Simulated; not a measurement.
With the unnamed program at the PBE level (PAW), Pd in the fcc (Cu type) structure (Fm-3m) relaxes to a = 3.942 Å. Pd has 12 nearest neighbours from 2.79 Å (cuboctahedral).

Electronic character: metallic (no gap).

Measured, for comparison: a (Å) 3.876 [static lattice; 0 K; as given in Daniel Mejia-Rodriguez, S. B. Trickey, Physical review. B. (2018), arXiv:1807.09216] against 3.942. The calculation is for a static lattice.

Symmetry was held in the PBE relaxation. The run is not spin-polarised. Scalar-relativistic: spin–orbit coupling is off unless named, which matters more the heavier the elements.

Potentials: the earlier of the program's two PAW sets.
